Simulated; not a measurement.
## Computed properties of HfO$_{2}$

HfO2:
```
CELL_PARAMETERS angstrom
      5.16188     0.00000     0.00000
      0.00000     5.21221     0.00000
     -0.89846     0.00000     5.27695
ATOMIC_POSITIONS crystal
  Hf 0.27574 0.45712 0.70839
  Hf 0.72426 0.54288 0.29161
  Hf 0.72426 0.95712 0.79161
  Hf 0.27574 0.04288 0.20839
  O  0.44918 0.74282 0.97664
  O  0.55082 0.25718 0.02336
  O  0.55082 0.24282 0.52336
  O  0.44918 0.75718 0.47664
  O  0.06709 0.32855 0.34852
  O  0.93291 0.67145 0.65148
  O  0.93291 0.82855 0.15148
  O  0.06709 0.17145 0.84852
```

Space group P2_1/c (No. 14); conventional cell a = 5.1619 Å, b = 5.2122 Å, c = 5.3529 Å, α = γ = 90.00°, β = 99.66°.

Method: DFT-PBE with PAW potentials. Geometry: relaxed at this level of theory. Other levels are named where they apply.

Cell and energy:

| Quantity | Result |
|---|---|
| Volume per atom | 11.83 Å³ |
| Density | 9.85 g/cm³ |
| Formation energy from the elements (no fitted shifts) | -3.44 eV/atom |

Electronic structure:

| Property | Value |
|---|---|
| Band gap | 4.04 eV (indirect) |
| Valence-band maximum | at Γ |
| Conduction-band minimum | at Y2 (k = 0.500, 0.000, 0.000 in fractions of the reciprocal vectors) |
| Smallest direct gap on the standard path | 4.13 eV |

Measured values beside these (the calculation is for a static lattice, so differences also hold thermal and zero-point effects unless the basis says static lattice):

| quantity | measured | PBE | basis and source |
|---|---|---|---|
| gap (eV) | 5.70 | 4.04 (no spin–orbit coupling) | temperature not stated; as given in Kamal Choudhary, Qin Zhang, Andrew C.E. Reid et al., Scientific Data (2018), arXiv:1804.01032 |

The PBE relaxation kept the symmetry of its start. No spin polarisation was allowed. The references are the lowest solids computed at this level, not always the standard phases (solids in place of the gases). Scalar-relativistic: spin–orbit coupling is off unless named, which matters more the heavier the elements.

Potentials: the earlier of the program's two PAW sets.
